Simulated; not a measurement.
Problem. Nb (bcc (W type), Im-3m) is relaxed with LDA in a plane-wave PAW code. What lattice parameters of the conventional cell result?

Solution. a = 3.248 Å.

Measured, for comparison: a (Å) 3.294 [static lattice; 0 K; as given in Daniel Mejia-Rodriguez, S. B. Trickey, Physical review. B. (2018), arXiv:1807.09216] against 3.248. The calculation is for a static lattice.

The cell was relaxed with LDA under the symmetry of its start. No spin polarisation was allowed.

Potentials: the earlier of the program's two PAW sets. The files were generated under PBE; for other functionals the program regenerates the frozen cores, and for LDA and PBEsol the local potential too.
